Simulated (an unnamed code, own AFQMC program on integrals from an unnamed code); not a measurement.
# AlNH (doublet): AFQMC on the coupled-cluster ladder at distance Al1–N2 = 2.724 Å, cc-pVDZ, part 2 of 2

unnamed code, Gaussian basis, and an in-house AFQMC program on its integrals; all values are calculated; cc-pVDZ, frozen cores. The steps go on from the part before.

### Step 12. CCSD(T) on ROHF

The input, in.yaml:

```yaml
crystal:
  periodic: [false, false, false]
  atoms:
    - {symbol: Al, position_ang: [0.000000, -0.092411, 2.051179]}
    - {symbol: N, position_ang: [0.000000, -0.310868, -0.664047]}
    - {symbol: H, position_ang: [0.000000, 0.403279, -1.387132]}
basis:
  gaussian: {orbitals: cc-pVDZ}
magnetization: {spin_polarized: false, initial_magnetization: 1}
correlation: {method: ccsd_t, electrons: outside_noble_gas, hamiltonian_folder: ham}
```

The run is started by

```bash
$ dft run in.yaml --threads 1 --pin off --events-out ev --progress --plain --max-ram 1382MiB
```

The program printed (excerpt; [...] marks lines left out):

```text
Functional definition: HF
  name "HF"
  cite "Fock, Z. Phys. 61, 126 (1930) doi:10.1007/BF01340294"
  parent pbe
[...]
362 factors; integrals over basis functions are off by at most 1.2e-3 eV
[...]
mean field -8076.74086976 eV, -296.8147523521 hartree, gradient 5.4e-6 eV, S^2 0.750000; 15 other end points of the search recorded, 0 dependent functions left out
[...]
determinant -8076.74086976 eV, -296.8147523521 hartree, with singles and doubles -8082.77769902 eV, -297.0366017356 hartree
determinant -8076.21062331 eV, -296.7952661543 hartree, with singles and doubles -8082.22700575 eV, -297.0163641311 hartree
determinant -8074.42912399 eV, -296.7297972619 hartree, with singles and doubles -8079.89381341 eV, -296.9306208941 hartree
determinant -8074.33149942 eV, -296.7262096251 hartree, with singles and doubles -8079.87003165 eV, -296.9297469304 hartree
[...]
determinant -8075.23930868 eV, -296.7595710001 hartree, with singles and doubles -8082.74854275 eV, -297.0355302624 hartree
determinant -8075.23930868 eV, -296.7595710001 hartree, with singles and doubles -8082.76518301 eV, -297.0361417807 hartree
determinant -8076.74086976 eV, -296.8147523521 hartree, with singles and doubles -8082.79879830 eV, -297.0373771198 hartree
unrestricted determinant -8077.62307822 eV, -296.8471729149 hartree, S^2 1.6858
6 core orbitals not correlated: weight in the atoms' cores, before any rotation towards them, 1.000 or more for the frozen orbitals, at most 0.000 for the correlated occupied ones
reference -8076.74086976 eV, -296.8147523521 hartree; 5, 4 occupied and 26, 27 virtual orbitals, 362 factors
second order -5.08326041 eV of doubles, -0.07364614 eV of singles
cycle   1  -6.05793321 eV  change   -4.7e-6 eV  update   4.1e-6
perturbative correction -0.24635392 eV, -0.0090533396 hartree
Total energy: -8083.04515689 eV, -297.0464306309 hartree
```

Wall time 3.9 s (1 thread of Arm Neoverse V2, shared host).

From the report: correlation -6.3043 eV; T1 0.062; largest double amplitude 0.12.

This run also writes the integrals to the folder ham.

### Step 13. CCSDT(Q) on ROHF

Edit in.yaml of step 12 so:

```diff
@@ -9,2 +9,2 @@
 magnetization: {spin_polarized: false, initial_magnetization: 1}
-correlation: {method: ccsd_t, electrons: outside_noble_gas, hamiltonian_folder: ham}
+correlation: {method: ccsdt_q, electrons: outside_noble_gas}
```

Launched as before.

The program printed (excerpt; [...] marks lines left out):

```text
Functional definition: HF
  name "HF"
  cite "Fock, Z. Phys. 61, 126 (1930) doi:10.1007/BF01340294"
  parent pbe
[...]
668 factors; integrals over basis functions are off by at most 1.4e-7 eV
[...]
mean field -8076.74089058 eV, -296.8147531171 hartree, gradient 9.1e-7 eV, S^2 0.750000; 15 other end points of the search recorded, 0 dependent functions left out
[...]
determinant -8076.74089058 eV, -296.8147531171 hartree, with singles and doubles -8082.77772131 eV, -297.0366025547 hartree
determinant -8076.21065421 eV, -296.7952672898 hartree, with singles and doubles -8082.22703530 eV, -297.0163652170 hartree
determinant -8074.42915598 eV, -296.7297984378 hartree, with singles and doubles -8079.89384692 eV, -296.9306221256 hartree
determinant -8074.33155207 eV, -296.7262115602 hartree, with singles and doubles -8079.87009035 eV, -296.9297490877 hartree
[...]
determinant -8075.23931967 eV, -296.7595714041 hartree, with singles and doubles -8082.74856743 eV, -297.0355311695 hartree
determinant -8075.23931967 eV, -296.7595714041 hartree, with singles and doubles -8082.76520665 eV, -297.0361426494 hartree
determinant -8076.74089058 eV, -296.8147531171 hartree, with singles and doubles -8082.79882015 eV, -297.0373779226 hartree
unrestricted determinant -8077.62309819 eV, -296.8471736490 hartree, S^2 1.6858
6 core orbitals not correlated: weight in the atoms' cores, before any rotation towards them, 1.000 or more for the frozen orbitals, at most 0.000 for the correlated occupied ones
reference -8076.74089058 eV, -296.8147531171 hartree; 5, 4 occupied and 26, 27 virtual orbitals, 668 factors
second order -5.08328995 eV of doubles, -0.07364505 eV of singles
cycle   1  -5.59730642 eV  change   -4.4e-1 eV  update   1.2e-1
[...]
cycle  43  -6.35714842 eV  change    3.3e-7 eV  update   1.1e-6
perturbative correction -0.03474641 eV, -0.0012769070 hartree
Total energy: -8083.13278541 eV, -297.0496509196 hartree
```

Run time: 16 s. Hardware: 1 thread of Arm Neoverse V2, shared host.

From the report: correlation -6.3919 eV; T1 0.072; largest double amplitude 0.16.

### Step 14. Phaseless AFQMC, CISD trial on ROHF

It reads the integrals that the CCSD(T) run on this determinant wrote.

The run is started by

```bash
$ afqmc ham --method phaseless --trial cisd --walkers 60 --populations 1 --least-time 40 --time-step 0.005 --steps-per-block 50 --equilibration-blocks 40 --max-blocks 300 --target-error 0.00072 --factor-cut 1e-05 --start spin_pure --seed 8293 --release-times 0.24,0.51,0.99,1.62,2.4 --release-step 0.03 --release-every 4 --taylor-order 6
```

The program printed:

```text
orbitals 31  electrons 5 4  factors 212 of 362
reference energy -296.81475235 Eh
CCSD correlation -0.22262495 Eh in 21 cycles, weight of the determinant in the CISD state 0.8079
energy of the start -297.037377 Eh
 block  time / (1/Eh)  mean weight  energy / Eh
     1     0.250  0.9983  -297.034876
     2     0.500  0.9999  -297.035547
     3     0.750  0.9982  -297.036916
     4     1.000  1.0011  -297.035857
     5     1.250  1.0005  -297.038388
     6     1.500  0.9992  -297.041308
     7     1.750  0.9965  -297.039731
     8     2.000  0.9994  -297.043663
     9     2.250  1.0010  -297.037863
    10     2.500  0.9992  -297.041265
    11     2.750  0.9987  -297.040619
    16     4.000  0.9987  -297.042625
    21     5.250  0.9995  -297.043258
    26     6.500  1.0013  -297.048730
    31     7.750  1.0010  -297.044835
    36     9.000  1.0025  -297.046003
    41    10.250  0.9982  -297.039033
    46    11.500  1.0005  -297.038789
    51    12.750  0.9995  -297.048328
    56    14.000  1.0000  -297.042341
    61    15.250  1.0003  -297.042923
    66    16.500  0.9996  -297.056060
    71    17.750  0.9991  -297.042777
    76    19.000  1.0019  -297.047557
    81    20.250  1.0007  -297.039639
    86    21.500  1.0001  -297.050586
    91    22.750  0.9992  -297.037658
    96    24.000  0.9997  -297.037085
   101    25.250  0.9976  -297.047139
   106    26.500  0.9987  -297.038286
   111    27.750  0.9973  -297.043463
   116    29.000  1.0033  -297.044882
   121    30.250  0.9988  -297.039973
   126    31.500  1.0002  -297.040103
   131    32.750  0.9976  -297.039256
   136    34.000  0.9975  -297.055963
   141    35.250  1.0010  -297.040962
   146    36.500  1.0004  -297.049697
   151    37.750  0.9867  -297.025560
   156    39.000  1.0026  -297.048935
   161    40.250  0.9996  -297.038498
   166    41.500  1.0011  -297.036122
   171    42.750  0.9982  -297.054880
   176    44.000  1.0033  -297.039850
   181    45.250  0.9999  -297.041908
   186    46.500  0.9982  -297.048452
   191    47.750  0.9984  -297.044634
   196    49.000  0.9991  -297.049377
   201    50.250  0.9994  -297.041165
   206    51.500  0.9984  -297.053193
blocks merged  error / Eh  count
     1  0.000535  170
     2  0.000654  85
     4  0.000708  42
     8  0.000663  21
    16  0.000607  10
released: time / (1/Eh)  energy / Eh  error  mean overlap
  0.24  -297.045532  0.000625  1.0115
  0.51  -297.046911  0.000924  1.0080
  0.99  -297.047732  0.000971  0.9950
  1.62  -297.048551  0.001240  0.9823
  2.40  -297.049336  0.002061  0.9711
energy -297.046329 +/- 0.000708 Eh
```

Energy -8083.0424 ± 0.0193 eV. Caveats: constraint bias not in the error.

### Step 15. Phaseless AFQMC, CID trial on ROHF (settings varied)

It reads the integrals that the CCSD(T) run on this determinant wrote.

The run is started by

```bash
$ afqmc ham --method phaseless --trial cid --walkers 160 --populations 1 --least-time 40 --time-step 0.04 --steps-per-block 25 --equilibration-blocks 10 --max-blocks 20 --target-error 0.00144 --factor-cut 1e-05 --start determinant --seed 3262 --taylor-order 6
```

The program printed:

```text
orbitals 31  electrons 5 4  factors 212 of 362
reference energy -296.81475235 Eh
CCSD correlation -0.22262495 Eh in 21 cycles, weight of the determinant in the CISD state 0.8079
energy of the start -297.033104 Eh
 block  time / (1/Eh)  mean weight  energy / Eh
     1     1.000  0.9946  -297.035719
     2     2.000  0.9934  -297.039321
     3     3.000  0.9993  -297.039038
     4     4.000  1.0005  -297.050185
     5     5.000  0.9958  -297.046544
     6     6.000  1.0027  -297.046579
     7     7.000  1.0021  -297.047639
     8     8.000  1.0072  -297.045045
     9     9.000  0.9976  -297.041612
    10    10.000  1.0011  -297.041071
    11    11.000  0.9977  -297.046471
    12    12.000  0.9863  -297.046863
    13    13.000  0.9986  -297.050270
    14    14.000  0.9848  -297.051228
    15    15.000  0.9886  -297.049151
    16    16.000  1.0087  -297.051403
    17    17.000  0.9931  -297.050106
    18    18.000  0.9927  -297.053817
    19    19.000  0.9951  -297.060553
    20    20.000  0.9982  -297.057898
    21    21.000  1.0040  -297.065358
    22    22.000  1.0001  -297.041657
    23    23.000  1.0055  -297.044487
    24    24.000  1.0036  -297.049427
    25    25.000  1.0008  -297.052195
    26    26.000  0.9895  -297.049923
    27    27.000  0.9976  -297.047309
    28    28.000  0.9935  -297.058056
    29    29.000  1.0049  -297.041883
    30    30.000  0.9932  -297.072390
blocks merged  error / Eh  count
     1  0.001712  20
     2  0.001247  10
energy -297.052016 +/- 0.001712 Eh
```

Energy -8083.1972 ± 0.0466 eV. The run doesn't count as converged. Caveats: constraint bias not in the error; error not settled.

### Step 16. Phaseless AFQMC, first-order trial on ROHF (settings varied)

It reads the integrals that the CCSD(T) run on this determinant wrote.

The run is started by

```bash
$ afqmc ham --method phaseless --trial mp1 --walkers 160 --populations 1 --least-time 40 --time-step 0.04 --steps-per-block 5 --equilibration-blocks 50 --max-blocks 5 --target-error 0.00144 --factor-cut 1e-06 --start spin_pure --seed 3321 --taylor-order 6
```

The program printed:

```text
orbitals 31  electrons 5 4  factors 246 of 362
reference energy -296.81475235 Eh
CCSD correlation -0.22262503 Eh in 21 cycles, weight of the determinant in the CISD state 0.8079
energy of the start -297.001560 Eh
 block  time / (1/Eh)  mean weight  energy / Eh
     1     0.200  1.0022  -297.007775
     2     0.400  1.0104  -297.014364
     3     0.600  0.9998  -297.020496
     4     0.800  0.9966  -297.022580
     5     1.000  0.9965  -297.026274
     6     1.200  1.0016  -297.031756
     7     1.400  0.9953  -297.030546
     8     1.600  0.9995  -297.028387
     9     1.800  0.9936  -297.030790
    10     2.000  1.0029  -297.033861
    11     2.200  0.9962  -297.037857
    12     2.400  1.0047  -297.037669
    13     2.600  0.9938  -297.035061
    14     2.800  1.0082  -297.034845
    15     3.000  1.0000  -297.036757
    16     3.200  0.9980  -297.034327
    17     3.400  1.0040  -297.034247
    18     3.600  1.0024  -297.034617
    19     3.800  0.9907  -297.032868
    20     4.000  1.0030  -297.036581
    21     4.200  0.9963  -297.041403
    22     4.400  1.0003  -297.042213
    23     4.600  1.0101  -297.038970
    24     4.800  0.9928  -297.038995
    25     5.000  0.9940  -297.040275
    26     5.200  1.0140  -297.039839
    27     5.400  1.0001  -297.041756
    28     5.600  0.9979  -297.040189
    29     5.800  0.9967  -297.039891
    30     6.000  0.9972  -297.044624
    31     6.200  0.9933  -297.039041
    32     6.400  0.9951  -297.041983
    33     6.600  0.9933  -297.039507
    34     6.800  0.9956  -297.042388
    35     7.000  0.9997  -297.040437
    36     7.200  1.0020  -297.040236
    37     7.400  0.9994  -297.038681
    38     7.600  0.9953  -297.036507
    39     7.800  1.0046  -297.036556
    40     8.000  1.0020  -297.035344
    41     8.200  0.9934  -297.036356
    42     8.400  0.9988  -297.037220
    43     8.600  1.0100  -297.040293
    44     8.800  0.9965  -297.043803
    45     9.000  1.0031  -297.042609
    46     9.200  1.0036  -297.045124
    47     9.400  1.0126  -297.045438
    48     9.600  1.0120  -297.050736
    49     9.800  0.9904  -297.059991
    50    10.000  0.9953  -297.057355
    51    10.200  1.0005  -297.060002
    52    10.400  1.0040  -297.055329
    53    10.600  1.0015  -297.048690
    54    10.800  0.9953  -297.046808
    55    11.000  0.9927  -297.045667
no energy: too few blocks
```

No energy. The run doesn't count as converged.

### Step 17. All levels side by side

On the UHF determinant, counted from CCSDT(Q) (a yardstick, not exact):

```tsv
level	energy (eV)	from CCSDT(Q) (kJ/mol)	statistical error (kJ/mol)
HF	-8077.6231	+532.6	
MP2	-8081.5049	+158.1	
CCSD	-8082.8038	+32.8	
CCSD(T)	-8082.9850	+15.3	
CCSDT(Q)	-8083.1432	0.0	
Phaseless AFQMC, CISD trial, step 0.005, 60 walkers	-8083.0374	+10.2	1.8
```

On the ROHF determinant, counted from CCSDT(Q) (a yardstick, not exact):

```tsv
level	energy (eV)	from CCSDT(Q) (kJ/mol)	statistical error (kJ/mol)
HF	-8076.7409	+616.7	
MP2	-8081.8978	+119.2	
CCSD	-8082.7988	+32.2	
CCSD(T)	-8083.0452	+8.5	
CCSDT(Q)	-8083.1328	0.0	
Phaseless AFQMC, CISD trial, step 0.005, 60 walkers	-8083.0424	+8.7	1.9
```

The functionals' totals stand on their own zeros and serve differences with other points: PBE -8093.527 eV; r2SCAN -8097.319 eV; PBE0 -8094.040 eV; B3LYP -8099.610 eV; wB97M-V -8097.952 eV; B2PLYP -8094.182 eV.

### Step 18. Outcome

This closing draws on all 2 parts.

| quantity | value |
| --- | --- |
| CCSD(T) on UHF from CCSDT(Q) | +15.3 kJ/mol |
| Phaseless AFQMC, CISD trial on UHF from CCSDT(Q) | +10.2 ± 1.8 kJ/mol |
| CCSD(T) on ROHF from CCSDT(Q) | +8.5 kJ/mol |
| Phaseless AFQMC, CISD trial on ROHF from CCSDT(Q) | +8.7 ± 1.9 kJ/mol |

On UHF the phaseless walk with the CISD trial lies +10.2 kJ/mol from CCSDT(Q), 6 times its error bar. On ROHF the phaseless walk with the CISD trial lies +8.7 kJ/mol from CCSDT(Q), 5 times its error bar. Error bars are statistical and leave out the constraint, the time step and what remains of the start.
